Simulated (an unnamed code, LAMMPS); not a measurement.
Ladder of methods for the bulk modulus B0 of hcp Zn

Reference value: 69.7 GPa (measured, zero-point energy and finite temperature contributions removed, our sources range from 64.7 to 69.7; as tabulated in doi:10.1021/acs.jctc.3c00612).

Question: What do COMB comb3, LDA, BLYP, PBE, PBEsol, revPBE, RPBE, PBEsol-D3(BJ), rVV10, r²SCAN, r²SCAN-D4, r²SCAN+rVV10 give, and how far is each from the reference?

Answer: 
```
level (code)            value (GPa)  cell (Å³/atom)  error (%)
----------------------  -----------  --------------  ---------
COMB comb3 (LAMMPS)            82.3           15.27      +18.1
LDA (unnamed code)                   92.4           13.62        +33
BLYP (unnamed code)                  24.3           18.30        -65
PBE (unnamed code)                   62.5           15.24      -10.3
PBEsol (unnamed code)                81.8           14.22      +17.4
revPBE (unnamed code)                54.5           15.76        -22
RPBE (unnamed code)                  51.5           15.97        -26
PBEsol-D3(BJ) (unnamed code)         83.6           13.31      +19.9
rVV10 (unnamed code)                 51.6           15.59        -26
r²SCAN (unnamed code)                75.6           14.47       +8.5
r²SCAN-D4 (unnamed code)             80.9           14.25      +16.1
r²SCAN+rVV10 (unnamed code)          81.6           14.21      +17.1
```

Leaving aside COMB comb3 (doubt noted below): Once the reference is moved by up to 7.2 % (a margin picked here for doubts on the reference and the settings) and values within 1.7 % count as equal, the nearest can be r²SCAN (+8.5 %) or PBE (-10.3 %). Farthest off among them: BLYP (-65 %).

COMB comb3: the cell has another shape than the first-principles one, perhaps another minimum in the same group. BLYP: the cell is stretched along the c axis (6.11 Å, against 5.03 Å under PBE), so its value belongs to a far more layered shape of the hcp cell. PBEsol-D3(BJ): the c axis shrinks to 4.48 Å (PBEsol: 4.87 Å), and the equation of state is poorly fitted: the pressure derivative of B0 comes out at an implausible 24.9, and a fit of the pressures gives 87.3 GPa in place of 83.6, so its value is rough. Each level is taken at its own relaxed cell. Cutoffs differ between the levels. The unnamed code's density-functional and Hartree–Fock values are scalar-relativistic unless marked +SOC, with PAW data made under PBE.

Empirical potentials (COMB comb3) are fitted to chosen data: where that held the value shown, agreement is built in, and what lay outside the fit can be far off.

Differences are worked out from the printed values.

The unnamed code is a program for electronic structure.
